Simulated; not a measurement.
# NH4+ (singlet): one geometry, many settings at scale of all distances = 0.864

Aim: run NH4+ (singlet) at one geometry under a spread of methods and options, and see what each costs and gives.

The runs use an electronic-structure code, Gaussian basis; the settings change from run to run.

14 further runs of the same task are left out: 1 for a mislabelled method, 1 for a known fault of the program, 10 that didn't finish, 2 set aside as unsound or not needed.

**1. The system**

The geometry derives from a PBE0/def2-TZVP stationary point (not a proven minimum). All distances are scaled together.

5 atoms, charge 1, spin multiplicity 1.

Atoms are counted from 1 here; the program's logs count them from 0.

Bond lengths: N1–H2 0.884 Å, N1–H3 0.884 Å, N1–H4 0.884 Å, N1–H5 0.884 Å. Angles: H2–N1–H3 109.5°, H2–N1–H4 109.5°, H2–N1–H5 109.5°, H3–N1–H4 109.5°, H3–N1–H5 109.5°, H4–N1–H5 109.5°.

**2. BCCD on RHF/cc-pVDZ**

in.yaml

```yaml
crystal:
  periodic: [false, false, false]
  atoms:
    - {symbol: N, position_ang: [0.000000, 0.000000, 0.000000]}
    - {symbol: H, position_ang: [0.510057, 0.511749, 0.509945]}
    - {symbol: H, position_ang: [-0.512284, -0.508245, 0.511215]}
    - {symbol: H, position_ang: [-0.508881, 0.509412, -0.513447]}
    - {symbol: H, position_ang: [0.511109, -0.512917, -0.507713]}
basis:
  gaussian: {orbitals: cc-pVDZ, fitting: {mean_field: def2-universal-jkfit}}
total_charge: 1
magnetization: {spin_polarized: false}
correlation: {method: bccd, electrons: all}
```

The run is started by

```bash
$ dft run in.yaml --threads 1 --pin off --events-out ev --progress --plain --max-ram 2393MiB
```

Output:

```text
Functional definition: HF
  name "HF"
  cite "Fock, Z. Phys. 61, 126 (1930) doi:10.1007/BF01340294"
  parent pbe
  exchange = exact_x
  correlation = 0
149 factors; integrals over basis functions are off by at most 1.5e-1 eV
mean field evaluation 1: about -1532.6011 eV, gradient 4.9e1 eV
mean field evaluation 2: about -1535.9535 eV, gradient 1.8e1 eV
mean field evaluation 4: about -1536.5123 eV, gradient 1.8e-1 eV
mean field evaluation 8: about -1536.5124 eV, gradient 2.6e-7 eV
mean field -1536.51241016 eV, -56.4657895879 hartree, gradient 2.6e-7 eV, S^2 0.000000; 0 other end points of the search recorded, 0 dependent functions left out
reference -1536.51241016 eV, -56.4657895879 hartree; 5, 5 occupied and 29, 29 virtual orbitals, 149 factors
second order -4.80671471 eV of doubles, -0.00000000 eV of singles
cycle   1  -5.16519280 eV  change   -3.6e-1 eV  update   2.9e-2
cycle   2  -5.25993520 eV  change   -9.5e-2 eV  update   7.9e-3
cycle   3  -5.26449168 eV  change   -4.6e-3 eV  update   1.5e-3
cycle   4  -5.26493880 eV  change   -4.5e-4 eV  update   3.3e-4
cycle   5  -5.26495976 eV  change   -2.1e-5 eV  update   5.7e-5
cycle   6  -5.26497880 eV  change   -1.9e-5 eV  update   1.0e-5
cycle   7  -5.26498123 eV  change   -2.4e-6 eV  update   1.6e-6
Total energy: -1541.77739139 eV, -56.6592740795 hartree
```

Run time: 0.18 s. Hardware: 1 thread of Intel Xeon Platinum 8375C at 2.90GHz, shared host.

From the report: correlation -5.2650 eV; largest double amplitude 0.03.

**3. CCSD(T) on RHF/6-31G***

in.yaml: that of step 2 with these lines changed.

```diff
@@ -9,5 +9,5 @@
 basis:
-  gaussian: {orbitals: cc-pVDZ, fitting: {mean_field: def2-universal-jkfit}}
+  gaussian: {orbitals: "6-31G*"}
 total_charge: 1
 magnetization: {spin_polarized: false}
-correlation: {method: bccd, electrons: all}
+correlation: {method: ccsd_t, electrons: outside_noble_gas}
```

The command is unchanged.

Output (excerpt; [...] marks lines left out):

```text
Functional definition: HF
  name "HF"
  cite "Fock, Z. Phys. 61, 126 (1930) doi:10.1007/BF01340294"
  parent pbe
[...]
267 factors; integrals over basis functions are off by at most 3.8e-4 eV
[...]
mean field -1536.21021882 eV, -56.4546842609 hartree, gradient 9.1e-6 eV, S^2 0.000000; 0 other end points of the search recorded, 0 dependent functions left out
1 core orbitals not correlated: weight in the atoms' cores, before any rotation towards them, 1.000 or more for the frozen orbitals, at most 0.000 for the correlated occupied ones
reference -1536.21021882 eV, -56.4546842609 hartree; 4, 4 occupied and 18, 18 virtual orbitals, 267 factors
second order -4.25583868 eV of doubles, -0.00000000 eV of singles
cycle   1  -4.58451426 eV  change   -3.3e-1 eV  update   2.9e-2
[...]
cycle   6  -4.68754377 eV  change   -6.7e-6 eV  update   6.4e-6
perturbative correction -0.04564898 eV, -0.0016775691 hartree
Total energy: -1540.94341157 eV, -56.6286258861 hartree
```

Wall time 0.15 s (1 thread of Intel Xeon Platinum 8375C at 2.90GHz, shared host).

From the report: correlation -4.7332 eV; T1 0.004; largest double amplitude 0.03.

**4. HF/STO-3G**

in.yaml: that of step 3 with these lines changed.

```diff
@@ -9,5 +9,7 @@
 basis:
-  gaussian: {orbitals: "6-31G*"}
+  gaussian: {orbitals: STO-3G}
 total_charge: 1
-magnetization: {spin_polarized: false}
-correlation: {method: ccsd_t, electrons: outside_noble_gas}
+magnetization: {spin_polarized: true, initial_magnetization: 0}
+hamiltonian: {xc: hf}
+scf: {lower_state_search: off}
+output: {forces: true, orbitals: {seedname: orbitals}}
```

The command is unchanged.

Output (excerpt; [...] marks lines left out):

```text
Functional definition: HF
  name "HF"
  cite "Fock, Z. Phys. 61, 126 (1930) doi:10.1007/BF01340294"
  parent pbe
[...]
116 factors; integrals over basis functions are off by at most 8.0e-6 eV
[...]
mean field -1516.62645911 eV, -55.7349943658 hartree, gradient 1.0e-6 eV, S^2 0.000000; 0 other end points of the search recorded, 0 dependent functions left out
[...]
reference -1516.62645911 eV, -55.7349943658 hartree; 5, 5 occupied and 4, 4 virtual orbitals, 116 factors
Total energy: -1516.62645911 eV, -55.7349943658 hartree
Atom 0 at     0.000000     0.000000     0.000000 Å, force    -0.000000     0.000000     0.000029 eV/Å
Atom 1 at     0.510057     0.511749     0.509945 Å, force     7.687470     7.712985     7.685789 eV/Å
Atom 2 at    -0.512284    -0.508245     0.511215 Å, force    -7.721046    -7.660165     7.704933 eV/Å
Atom 3 at    -0.508881     0.509412    -0.513447 Å, force    -7.669771     7.677779    -7.738585 eV/Å
Atom 4 at     0.511109    -0.512917    -0.507713 Å, force     7.703347    -7.730599    -7.652167 eV/Å
Dipole moment:    -0.000000     0.000000     0.000000 e Å
Checks for a lower state left out: stability, starts, cluster_reference, orbital_swaps, neighbouring_geometries, increment
```

It took 0.06 s on 1 thread of Intel Xeon Platinum 8375C at 2.90GHz, shared host.

From the report: ⟨S²⟩ of the determinant 0.000 (pure singlet: 0.00).

**5. CCSD/cc-pVDZ**

in.yaml: that of step 4 with these lines changed.

```diff
@@ -9,7 +9,6 @@
 basis:
-  gaussian: {orbitals: STO-3G}
+  gaussian: {orbitals: cc-pVDZ}
 total_charge: 1
 magnetization: {spin_polarized: true, initial_magnetization: 0}
-hamiltonian: {xc: hf}
-scf: {lower_state_search: off}
-output: {forces: true, orbitals: {seedname: orbitals}}
+hamiltonian: {xc: {name: B3LYP}}
+correlation: {method: ccsd, electrons: all, diis_vectors: 1}
```

Same command.

Output (excerpt; [...] marks lines left out):

```text
Functional definition: B3LYP
  name "B3LYP"
  cite "Stephens, Devlin, Chabalowski & Frisch, J. Phys. Chem. 98, 11623 (1994) doi:10.1021/j100096a001"
  cite "Becke, Phys. Rev. A 38, 3098 (1988) doi:10.1103/PhysRevA.38.3098"
  cite "Lee, Yang & Parr, Phys. Rev. B 37, 785 (1988) doi:10.1103/PhysRevB.37.785"
  cite "Vosko, Wilk & Nusair, Can. J. Phys. 58, 1200 (1980) doi:10.1139/p80-159"
[...]
304 factors; integrals over basis functions are off by at most 6.2e-4 eV
[...]
mean field -1545.82743855 eV, -56.8081105673 hartree, gradient 1.4e-6 eV, S^2 0.000000; 0 other end points of the search recorded, 0 dependent functions left out
reference -1536.42153538 eV, -56.4624500011 hartree; 5, 5 occupied and 29, 29 virtual orbitals, 304 factors
second order -4.86978731 eV of doubles, -0.08213442 eV of singles
cycle   1  -5.25665653 eV  change   -3.1e-1 eV  update   2.7e-2
[...]
cycle   8  -5.35376437 eV  change    4.6e-6 eV  update   1.4e-6
Total energy: -1541.77529975 eV, -56.6591972128 hartree
```

Wall time 0.66 s (1 thread of Intel Xeon Platinum 8375C at 2.90GHz, shared host).

From the report: ⟨S²⟩ of the determinant 0.000 (pure singlet: 0.00); correlation -5.3538 eV; T1 0.005; largest double amplitude 0.03. The orbitals are Kohn-Sham ones, so correlation energy and T1 don't compare with those on Hartree-Fock orbitals.

**6. CCSD on UHF/cc-pVDZ**

in.yaml: that of step 5 with these lines changed.

```diff
@@ -12,3 +12,3 @@
 magnetization: {spin_polarized: true, initial_magnetization: 0}
-hamiltonian: {xc: {name: B3LYP}}
-correlation: {method: ccsd, electrons: all, diis_vectors: 1}
+correlation: {method: ccsd, electrons: outside_noble_gas}
+output: {forces: true}
```

Launched as before.

Output (excerpt; [...] marks lines left out):

```text
Functional definition: HF
  name "HF"
  cite "Fock, Z. Phys. 61, 126 (1930) doi:10.1007/BF01340294"
  parent pbe
[...]
304 factors; integrals over basis functions are off by at most 6.2e-4 eV
[...]
mean field -1536.51211278 eV, -56.4657786594 hartree, gradient 4.1e-6 eV, S^2 0.000000; 0 other end points of the search recorded, 0 dependent functions left out
1 core orbitals not correlated: weight in the atoms' cores, before any rotation towards them, 1.000 or more for the frozen orbitals, at most 0.000 for the correlated occupied ones
reference -1536.51211278 eV, -56.4657786594 hartree; 4, 4 occupied and 29, 29 virtual orbitals, 304 factors
second order -4.70904320 eV of doubles, -0.00000000 eV of singles
cycle   1  -5.06963056 eV  change   -3.6e-1 eV  update   2.9e-2
[...]
cycle   7  -5.17362827 eV  change   -1.4e-6 eV  update   1.2e-6
[...]
Total energy: -1541.68574105 eV, -56.6559059916 hartree
Atom 0 at     0.000000     0.000000     0.000000 Å, force    -0.000000     0.000000     0.000024 eV/Å
Atom 1 at     0.510057     0.511749     0.509945 Å, force     5.842161     5.861551     5.840883 eV/Å
Atom 2 at    -0.512284    -0.508245     0.511215 Å, force    -5.867678    -5.821410     5.855432 eV/Å
Atom 3 at    -0.508881     0.509412    -0.513447 Å, force    -5.828711     5.834797    -5.881007 eV/Å
Atom 4 at     0.511109    -0.512917    -0.507713 Å, force     5.854228    -5.874938    -5.815333 eV/Å
Dipole moment:    -0.000000    -0.000000     0.000000 e Å
```

Run time: 0.72 s. Hardware: 1 thread of Intel Xeon Platinum 8375C at 2.90GHz, shared host.

From the report: ⟨S²⟩ of the determinant 0.000 (pure singlet: 0.00); correlation -5.1736 eV; T1 0.004; largest double amplitude 0.03.

**7. CASSCF(2,10)/def2-SVP**

in.yaml: that of step 6 with these lines changed.

```diff
@@ -9,6 +9,4 @@
 basis:
-  gaussian: {orbitals: cc-pVDZ}
+  gaussian: {orbitals: def2-SVP}
 total_charge: 1
-magnetization: {spin_polarized: true, initial_magnetization: 0}
-correlation: {method: ccsd, electrons: outside_noble_gas}
-output: {forces: true}
+correlation: {active_space: {window: {electrons: 2, orbitals: 10}}}
```

The command is unchanged.

Output:

```text
Functional definition: HF
  name "HF"
  cite "Fock, Z. Phys. 61, 126 (1930) doi:10.1007/BF01340294"
  parent pbe
  exchange = exact_x
  correlation = 0
344 factors; integrals over basis functions are off by at most 9.1e-4 eV
mean field evaluation 1: about -1531.2966 eV, gradient 4.9e1 eV
mean field evaluation 2: about -1531.2966 eV, gradient 4.9e1 eV
mean field evaluation 4: about -1535.2162 eV, gradient 1.8e0 eV
mean field evaluation 8: about -1535.2276 eV, gradient 2.4e-6 eV
mean field -1535.22758262 eV, -56.4185730465 hartree, gradient 4.6e-6 eV, S^2 0.000000; 0 other end points of the search recorded, 0 dependent functions left out
reference -1535.22758262 eV, -56.4185730465 hartree; 5, 5 occupied and 29, 29 virtual orbitals, 344 factors
state -1535.96088663 eV, -56.4455214721 hartree
Total energy: -1535.96088663 eV, -56.4455214721 hartree
```

Wall time 2.6 s (1 thread of Intel Xeon Platinum 8375C at 2.90GHz, shared host).

From the report: 100 determinants; active occupations 1.98, 0.01, 0.00, 0.00, 0.00, 0.00, 0.00, 0.00, 0.00, 0.00.

**8. CCSDT(Q)/B on RHF/cc-pVDZ**

in.yaml: that of step 7 with these lines changed.

```diff
@@ -9,4 +9,5 @@
 basis:
-  gaussian: {orbitals: def2-SVP}
+  gaussian: {orbitals: cc-pVDZ}
 total_charge: 1
-correlation: {active_space: {window: {electrons: 2, orbitals: 10}}}
+magnetization: {spin_polarized: false}
+correlation: {method: ccsdt_q_b, electrons: valence}
```

Same command.

Output (excerpt; [...] marks lines left out):

```text
Functional definition: HF
  name "HF"
  cite "Fock, Z. Phys. 61, 126 (1930) doi:10.1007/BF01340294"
  parent pbe
[...]
627 factors; integrals over basis functions are off by at most 1.5e-7 eV
[...]
mean field -1536.51212538 eV, -56.4657791223 hartree, gradient 7.4e-6 eV, S^2 0.000000; 0 other end points of the search recorded, 0 dependent functions left out
1 core orbitals not correlated: weight in the atoms' cores, before any rotation towards them, 1.000 or more for the frozen orbitals, at most 0.000 for the correlated occupied ones
reference -1536.51212538 eV, -56.4657791223 hartree; 4, 4 occupied and 29, 29 virtual orbitals, 627 factors
second order -4.70905203 eV of doubles, -0.00000000 eV of singles
cycle   1  -5.06961197 eV  change   -3.6e-1 eV  update   3.4e-2
[...]
cycle   9  -5.25961851 eV  change   -6.8e-7 eV  update   2.6e-7
perturbative correction -0.00415157 eV, -0.0001525673 hartree
Total energy: -1541.77589546 eV, -56.6592191048 hartree
```

Wall time 1.4 s (1 thread of Intel Xeon Platinum 8375C at 2.90GHz, shared host).

From the report: correlation -5.2638 eV; T1 0.004; largest double amplitude 0.03.

**9. CCSDT(Q)/B on RHF/6-31G***

in.yaml: that of step 8 with these lines changed.

```diff
@@ -9,5 +9,6 @@
 basis:
-  gaussian: {orbitals: cc-pVDZ}
+  gaussian: {orbitals: "6-31G*"}
 total_charge: 1
 magnetization: {spin_polarized: false}
-correlation: {method: ccsdt_q_b, electrons: valence}
+correlation: {method: ccsdt_q_b, electrons: outside_noble_gas}
+output: {forces: true}
```

Launched as before.

Output (excerpt; [...] marks lines left out):

```text
Functional definition: HF
  name "HF"
  cite "Fock, Z. Phys. 61, 126 (1930) doi:10.1007/BF01340294"
  parent pbe
[...]
447 factors; integrals over basis functions are off by at most 8.2e-8 eV
[...]
mean field -1536.21015582 eV, -56.4546819458 hartree, gradient 8.8e-6 eV, S^2 0.000000; 0 other end points of the search recorded, 0 dependent functions left out
1 core orbitals not correlated: weight in the atoms' cores, before any rotation towards them, 1.000 or more for the frozen orbitals, at most 0.000 for the correlated occupied ones
reference -1536.21015582 eV, -56.4546819458 hartree; 4, 4 occupied and 18, 18 virtual orbitals, 447 factors
second order -4.25587493 eV of doubles, -0.00000000 eV of singles
cycle   1  -4.58451680 eV  change   -3.3e-1 eV  update   3.2e-2
[...]
cycle   9  -4.73724190 eV  change   -2.4e-7 eV  update   1.8e-7
perturbative correction -0.00573915 eV, -0.0002109099 hartree
[...]
Total energy: -1540.95313688 eV, -56.6289832847 hartree
Atom 0 at     0.000000     0.000000     0.000000 Å, force    -0.000000     0.000000     0.000023 eV/Å
Atom 1 at     0.510057     0.511749     0.509945 Å, force     5.706874     5.725814     5.705625 eV/Å
Atom 2 at    -0.512284    -0.508245     0.511215 Å, force    -5.731799    -5.686603     5.719837 eV/Å
Atom 3 at    -0.508881     0.509412    -0.513447 Å, force    -5.693735     5.699680    -5.744820 eV/Å
Atom 4 at     0.511109    -0.512917    -0.507713 Å, force     5.718661    -5.738891    -5.680666 eV/Å
Dipole moment:     0.000000    -0.000000     0.000000 e Å
```

It took 3.1 s on 1 thread of Intel Xeon Platinum 8375C at 2.90GHz, shared host.

From the report: correlation -4.7430 eV; T1 0.004; largest double amplitude 0.03.

**10. BCCD(T) on UHF/cc-pVDZ**

in.yaml: that of step 9 with these lines changed.

```diff
@@ -9,6 +9,5 @@
 basis:
-  gaussian: {orbitals: "6-31G*"}
+  gaussian: {orbitals: cc-pVDZ}
 total_charge: 1
-magnetization: {spin_polarized: false}
-correlation: {method: ccsdt_q_b, electrons: outside_noble_gas}
-output: {forces: true}
+magnetization: {spin_polarized: true, initial_magnetization: 0}
+correlation: {method: bccd_t, electrons: outside_noble_gas}
```

Launched as before.

Output (excerpt; [...] marks lines left out):

```text
Functional definition: HF
  name "HF"
  cite "Fock, Z. Phys. 61, 126 (1930) doi:10.1007/BF01340294"
  parent pbe
[...]
304 factors; integrals over basis functions are off by at most 6.2e-4 eV
[...]
mean field -1536.51211278 eV, -56.4657786594 hartree, gradient 4.1e-6 eV, S^2 0.000000; 0 other end points of the search recorded, 0 dependent functions left out
1 core orbitals not correlated: weight in the atoms' cores, before any rotation towards them, 1.000 or more for the frozen orbitals, at most 0.000 for the correlated occupied ones
reference -1536.51211278 eV, -56.4657786594 hartree; 4, 4 occupied and 29, 29 virtual orbitals, 304 factors
second order -4.70904320 eV of doubles, -0.00000000 eV of singles
cycle   1  -5.07164743 eV  change   -3.6e-1 eV  update   2.9e-2
[...]
cycle   7  -5.17166441 eV  change   -1.3e-6 eV  update   1.7e-6
perturbative correction -0.08214996 eV, -0.0030189553 hartree
Total energy: -1541.76592716 eV, -56.6588527765 hartree
```

Run time: 0.51 s. Hardware: 1 thread of Intel Xeon Platinum 8375C at 2.90GHz, shared host.

From the report: ⟨S²⟩ of the determinant 0.000 (pure singlet: 0.00); correlation -5.2538 eV; largest double amplitude 0.03.

**11. The runs in one table**

Where basis and cores are those of an earlier RCCSDT(Q)/cc-pVDZ run (-1541.7759 eV), and the state is the same kind, the miss against it is given.

```csv
level,correlated,functions,energy (eV),from RCCSDT(Q) (meV),time
BCCD on RHF/cc-pVDZ,all,34,-1541.7774,,0.18 s
CCSD(T) on RHF/6-31G*,outside noble gas,23,-1540.9434,,0.15 s
HF/STO-3G,,9,-1516.6265,,0.06 s
CCSD/cc-pVDZ (on B3LYP orbitals),all,34,-1541.7753,,0.66 s
CCSD on UHF/cc-pVDZ,outside noble gas,34,-1541.6857,90.2,0.72 s
"CASSCF(2,10)/def2-SVP",,34,-1535.9609,,2.6 s
CCSDT(Q)/B on RHF/cc-pVDZ,valence,34,-1541.7759,0.0,1.4 s
CCSDT(Q)/B on RHF/6-31G*,outside noble gas,23,-1540.9531,,3.1 s
BCCD(T) on UHF/cc-pVDZ,outside noble gas,34,-1541.7659,10.0,0.51 s
```

**12. Summary of results**

```
quantity                            value
    runs                                9
quickest                HF/STO-3G, 0.06 s
 slowest  CCSDT(Q)/B on RHF/6-31G*, 3.1 s
```

Total energies in different bases, with other cores or another treatment of relativity can't be set against each other. CCSDT(Q)/B on RHF/6-31G* took 52 times as long as HF/STO-3G; the jobs differ in more than the method. Among the correlated runs with a miss given, it spans +0 to +90 meV.
